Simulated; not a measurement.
Computed properties of ZnSiP₂

ZnSiP2:
```xyz
8
Lattice="-2.6530 2.6530 5.1907 2.6530 -2.6530 5.1907 2.6530 2.6530 -5.1907" Properties=species:S:1:pos:R:3 pbc="T T T"
Zn     0.0000     2.6530     2.5953
Zn     0.0000     0.0000     0.0000
Si     2.6530     0.0000     2.5953
Si     0.0000     0.0000     5.1907
P      1.3265     1.3948    -1.2977
P      1.3265     1.2582     3.8930
P      3.9112     1.3265     1.2977
P     -1.2582     1.3265     6.4884
```

Space group I-42d (No. 122), chalcopyrite; conventional cell a = b = 5.3060 Å, c = 10.3814 Å, α = β = γ = 90.00°.

Method: the unnamed program at the LDA level (PAW). Structure relaxed to zero pressure with the same functional. Other levels are named where they apply.

Cell and energy:

Volume per atom: 18.27 Å³
Density: 3.53 g/cm³
Formation energy from the elements (no fitted shifts): -0.33 eV/atom

Electronic structure:

Band gap: 1.11 eV (direct)
Valence-band maximum: at Γ
Conduction-band minimum: at Γ
Electron effective mass: 0.24, 0.24, 1.5 mₑ (principal values)
Hole effective mass: 0.17, 0.36, 0.36 mₑ (principal values)

Mechanics:

- Bulk modulus (Birch–Murnaghan fit) = 978 kbar
- Pressure derivative B′ = 4.4
- Elastic constants (relaxed ions, GPa) = C11 = 152, C12 = 68.6, C13 = 72.4, C33 = 151, C44 = 75.4, C66 = 74.2
- Mechanical stability = stable (all eigenvalues of C positive)
- Hill bulk and shear moduli = 98.0 and 58.4 GPa
- Young's modulus = 146 GPa
- Poisson's ratio = 0.25
- Debye temperature from the elastic constants = 510 K
- Piezoelectric stress constants (proper, relaxed ions, C/m²) = e36 = 0.07

Dielectric response:

Electronic dielectric constant ε∞ (DFPT): 10.8 (xx = yy), 11.0 (zz)
Static dielectric constant ε0 (ions relaxed, cell fixed): 12.3 (xx = yy), 12.6 (zz)
Born charges (a third of the trace): Zn +1.47, Si +2.16, P -1.81 e
Largest static χ(2) component: 130 pm/V

Phonons:

- Highest zone-centre frequency (without LO–TO term) = 14.65 THz
- Zone-centre stability = no imaginary mode at Γ
- Dynamical stability on the path = stable (no imaginary branch)
- Zero-point energy = 53.6 meV/atom
- Vibrational entropy at 300 K = 23.1 J/(K·mol of atoms)

Measured values beside these (the calculation is for a static lattice, so differences also hold thermal and zero-point effects unless the basis says static lattice):

```tsv
quantity	measured	LDA	basis and source
gap (eV)	2.10	1.11	single crystal, optical; temperature not stated; as given in Aaron D. Martinez, Emily L. Warren, Prashun Gorai et al., Energy & Environmental Science (2015), arXiv:1506.05371
a (Å)	5.399	5.306	room temperature; 293 K; as given in Aaron D. Martinez, Emily L. Warren, Prashun Gorai et al., Energy & Environmental Science (2015), arXiv:1506.05371
c (Å)	10.450	10.381	room temperature; 293 K; as given in Aaron D. Martinez, Emily L. Warren, Prashun Gorai et al., Energy & Environmental Science (2015), arXiv:1506.05371
```

The LDA relaxation kept the symmetry of its start. Signs of piezoelectric constants follow the polarity of the cell as given. The references are the lowest solids computed at this level, not always the standard phases.

Potentials: the later of the program's two PAW sets.
